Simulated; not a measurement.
AlNi (CsCl type, space group No. 221), plane-wave PAW r²SCAN, all energies at zero smearing, with the estimated change up to a 700 eV cutoff added, with one set of potentials and settings (totals compare only within such a set). Cell of 2 atoms (1 Al, 1 Ni): -6387.054 eV.

```json
[
 {"element": "Al", "reference phase": "Fm-3m, 1 atoms in the cell", "E (eV/atom)": "-540.4083"},
 {"element": "Ni", "reference phase": "Fm-3m, 1 atoms in the cell, spin-polarised", "E (eV/atom)": "-5845.2912"}
]
```

Formation energy per atom, worked out: (-6387.054 − 1×(-540.4083) − 1×(-5845.2912))/2 = -0.677 eV/atom (-65 kJ per mol of atoms), at 0 K, without zero-point energy or fitted corrections.

Measured, for comparison: ΔH_f (eV/atom) -0.64 [room temperature; 298 K; as given in Amanda Wang, Ryan Kingsbury, Matthew McDermott et al., Scientific Reports (2021), doi:10.1038/s41598-021-94550-5] against -0.68. The calculation is for a static lattice.

Space group Pm-3m (CsCl type). The cell was relaxed with r²SCAN under the symmetry of its start. The workflow began spin-polarised and lost its moments. The references are the lowest solids computed at this level, not always the standard phases.

Potentials: the later of the program's two PAW sets.
